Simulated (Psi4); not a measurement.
CHO, charge -1, singlet, at the geometry of the source list (a gas-phase anion, which may not be bound at this level); Psi4 1.11 with R2SCAN/6-311G**.

The Psi4 input:
```
memory 2 GB

molecule mol {
-1 1
O     0.000000    0.311463    1.009260
C     0.000000    0.311463   -0.210855
H     0.000000   -0.622927   -0.798405
}

set {
  basis 6-311g**
  reference rks
  ints_tolerance 1e-8
}

energy('r2scan')
print_variables()
```

The log (banner, timings and long lists left out):

```
   => Loading Basis Set <=

    Name: 6-311G**
    Role: ORBITAL
    Keyword: BASIS

         ---------------------------------------------------------
                                   SCF
               by Justin Turney, Rob Parrish, Andy Simmonett
                          and Daniel G. A. Smith
                              RKS Reference
         ---------------------------------------------------------

  ==> Geometry <==

    Molecular point group: cs
    Full point group: Cs

    Geometry (in Angstrom), charge = -1, multiplicity = 1:

       Center              X                  Y                   Z               Mass
    ------------   -----------------  -----------------  -----------------  -----------------
         O           -0.032469402655    -0.567642582547     0.000000000000    15.994914619570
         C           -0.032469402655     0.652472417453     0.000000000000    12.000000000000
         H            0.901920597345     1.240022417453     0.000000000000     1.007825032230

  Running in cs symmetry.

  Rotational constants: A =     23.20911  B =      1.41243  C =      1.33141 [cm^-1]
  Rotational constants: A = 695791.59325  B =  42343.62509  C =  39914.55445 [MHz]
  Nuclear repulsion =   25.775123084387761

  Charge       = -1
  Multiplicity = 1
  Electrons    = 16
  Nalpha       = 8
  Nbeta        = 8

  ==> Algorithm <==

  SCF Algorithm Type is DF.
  DIIS enabled.
  MOM disabled.
  Fractional occupation disabled.
  Guess Type is SAD.
  Energy threshold   = 1.00e-06
  Density threshold  = 1.00e-06
  Integral threshold = 1.00e-08

  ==> Primary Basis <==

  Basis Set: 6-311G**
    Blend: 6-311G**
    Number of shells: 20
    Number of basis functions: 42
    Number of Cartesian functions: 44
    Spherical Harmonics?: true
    Max angular momentum: 2

  ==> DFT Potential <==

   => LibXC <=

    Version 7.1.2
    S. Lehtola, C. Steigemann, M. J. T. Oliveira, and M. A. L. Marques,  SoftwareX 7, 1–5 (2018) (10.1016/j.softx.2017.11.002)

   => Composite Functional: R2SCAN <=

    r2SCAN Meta-GGA XC Functional  (0.1021/acs.jpclett.0c02405)
    J. W. Furness, A. D. Kaplan, J. Ning, J. P. Perdew, J. Sun  J. Phys. Chem. Lett.  11, 8208–8215, 2020

    Deriv               =              1
    GGA                 =           TRUE
    Meta                =           TRUE

    Exchange Hybrid     =          FALSE
    MP2 Hybrid          =          FALSE

   => Exchange Functionals <=

    1.0000   XC_MGGA_X_R2SCAN

   => Correlation Functionals <=

    1.0000   XC_MGGA_C_R2SCAN

   => LibXC Density Thresholds  <==

    XC_MGGA_C_R2SCAN:  1.00E-15
    XC_MGGA_X_R2SCAN:  1.00E-11

   => Molecular Quadrature <=

    Radial Scheme          =       TREUTLER
    Pruning Scheme         =           NONE
    Nuclear Scheme         =       TREUTLER

    Blocking Scheme        =         OCTREE
    BS radius alpha        =              1
    Pruning alpha          =              1
    Radial Points          =             75
    Spherical Points       =            302
    Total Points           =          65627
    Total Blocks           =            544
    Max Points             =            253
    Max Functions          =             42
    Weights Tolerance      =       1.00E-15

   => Loading Basis Set <=

    Name: (6-311G** AUX)
    Role: JKFIT
    Keyword: DF_BASIS_SCF

  ==> Integral Setup <==

  SCF_SUBTYPE=INCORE selected. In-core MEM_DF algorithm will be used.
  Using in-core AOs.

  ==> MemDFJK: Density-Fitted J/K Matrices <==

    J tasked:                   Yes
    K tasked:                    No
    wK tasked:                   No
    Algorithm:                 Core
    Schwarz Cutoff:           1E-08
    Mask sparsity (%):       0.0000
    Fitting Condition:        1E-10

   => Auxiliary Basis Set <=

  Basis Set: (6-311G** AUX)
    Blend: CC-PVTZ-JKFIT
    Number of shells: 60
    Number of basis functions: 188
    Number of Cartesian functions: 227
    Spherical Harmonics?: true
    Max angular momentum: 4

  Minimum eigenvalue in the overlap matrix is 1.5036673618E-02.
  Reciprocal condition number of the overlap matrix is 3.6033795634E-03.
    Using symmetric orthogonalization.

  ==> Pre-Iterations <==

  SCF Guess: Superposition of Atomic Densities via on-the-fly atomic UHF (no occupation information).

   -------------------------
    Irrep   Nso     Nmo
   -------------------------
     A'        31      31
     A"        11      11
   -------------------------
    Total      42      42
   -------------------------

  ==> Iterations <==

                           Total Energy        Delta E     RMS |[F,P]|

   @DF-RKS iter SAD:  -113.35897981585315   -1.13359e+02   0.00000e+00
   @DF-RKS iter   1:  -113.56523444251401   -2.06255e-01   2.07397e-02 DIIS/ADIIS
   @DF-RKS iter   2:  -113.06755661262071    4.97678e-01   3.69416e-02 DIIS/ADIIS
   @DF-RKS iter   3:  -113.74342646259186   -6.75870e-01   9.19378e-03 DIIS/ADIIS
   @DF-RKS iter   4:  -113.77865641596971   -3.52300e-02   4.60840e-03 DIIS/ADIIS
   @DF-RKS iter   5:  -113.78826502272086   -9.60861e-03   7.90928e-04 DIIS/ADIIS
   @DF-RKS iter   6:  -113.78869687003194   -4.31847e-04   1.48577e-04 DIIS/ADIIS
   @DF-RKS iter   7:  -113.78870802213360   -1.11521e-05   2.27617e-05 DIIS
   @DF-RKS iter   8:  -113.78870832871884   -3.06585e-07   7.79308e-06 DIIS
   @DF-RKS iter   9:  -113.78870836728829   -3.85695e-08   5.72105e-07 DIIS
  Energy and wave function converged.

  ==> Post-Iterations <==

   Electrons on quadrature grid:
      Ntotal   =   16.0000007198 ; deviation = 7.198e-07

    Orbital Energies [Eh]
    ---------------------

    Doubly Occupied:

       1Ap   -18.649150     2Ap    -9.766665     3Ap    -0.706801
       4Ap    -0.249022     5Ap    -0.120646     1App   -0.066515
       6Ap    -0.037956     7Ap     0.173381

    Virtual:

       2App    0.237539     8Ap     0.303050     9Ap     0.470658
      10Ap     0.657781     3App    0.690938    11Ap     0.702399
      12Ap     0.886946    13Ap     0.903672    14Ap     1.011594
       4App    1.103071    15Ap     1.134223     5App    1.405837
      16Ap     1.514695    17Ap     1.586147     6App    1.684148
      18Ap     1.797849    19Ap     1.944410     7App    2.137661
      20Ap     2.404617    21Ap     2.566547    22Ap     2.806756
       8App    2.923660    23Ap     3.072653     9App    3.154380
      24Ap     3.201361    10App    3.615609    25Ap     3.680634
      26Ap     3.747997    27Ap     4.138003    11App    5.177400
      28Ap     5.229640    29Ap     5.828685    30Ap    24.129989
      31Ap    50.257917

    Final Occupation by Irrep:
             Ap   App
    DOCC [     7,    1 ]
    NA   [     7,    1 ]
    NB   [     7,    1 ]

  @DF-RKS Final Energy:  -113.78870836728829

   => Energetics <=

    Nuclear Repulsion Energy =             25.7751230843877615
    One-Electron Energy =                -210.8260630694060467
    Two-Electron Energy =                  85.8010112654448989
    DFT Exchange-Correlation Energy =     -14.5387796477149056
    Empirical Dispersion Energy =           0.0000000000000000
    VV10 Nonlocal Energy =                  0.0000000000000000
    Total Energy =                       -113.7887083672882937

Computation Completed

Properties will be evaluated at   0.000000,   0.000000,   0.000000 [a0]

Properties computed using the SCF density matrix

 Multipole Moments:

 ------------------------------------------------------------------------------------
     Multipole            Electronic (a.u.)      Nuclear  (a.u.)        Total (a.u.)
 ------------------------------------------------------------------------------------

 L = 1.  Multiply by 2.5417464519 to convert [e a0] to [Debye]
 Dipole X            :         -0.6545118            0.8453670            0.1908552
 Dipole Y            :         -1.8329092            1.1597557           -0.6731536
 Dipole Z            :          0.0000000            0.0000000            0.0000000
 Magnitude           :                                                    0.6996867

 ------------------------------------------------------------------------------------

  Variable Map:
  ----------------------------------------------------------------------------
  "CURRENT ENERGY"              =>    -113.788708367288
  "CURRENT REFERENCE ENERGY"    =>    -113.788708367288
  "DD SOLVATION ENERGY"         =>       0.000000000000
  "DFT FUNCTIONAL TOTAL ENERGY" =>    -113.788708367288
  "DFT TOTAL ENERGY"            =>    -113.788708367288
  "DFT VV10 ENERGY"             =>       0.000000000000
  "DFT XC ENERGY"               =>     -14.538779647715
  "GRID ELECTRONS ALPHA"        =>       8.000000359913
  "GRID ELECTRONS BETA"         =>       8.000000359913
  "GRID ELECTRONS TOTAL"        =>      16.000000719826
  "NUCLEAR REPULSION ENERGY"    =>      25.775123084388
  "ONE-ELECTRON ENERGY"         =>    -210.826063069406
  "PCM POLARIZATION ENERGY"     =>       0.000000000000
  "PE ENERGY"                   =>       0.000000000000
  "SCF ITERATION ENERGY"        =>    -113.788708367288
  "SCF ITERATIONS"              =>       9.000000000000
  "SCF TOTAL ENERGY"            =>    -113.788708367288
  "TWO-ELECTRON ENERGY"         =>      85.801011265445
  "XC GRID RADIAL POINTS"       =>      75.000000000000
  "XC GRID SPHERICAL POINTS"    =>     302.000000000000
  "XC GRID TOTAL POINTS"        =>   65627.000000000000

  Array Variable Map:
  ----------------------------------------------------------------------------
  "CURRENT DIPOLE"              =>       0.190855208607 ... 0.000000000000 1 by 3
  "SCF DIPOLE"                  =>       0.190855208607 ... 0.000000000000 1 by 3
  "SCF TOTAL ENERGIES"          =>    -113.358979815853 ... -113.788708367288 1 by 10
```
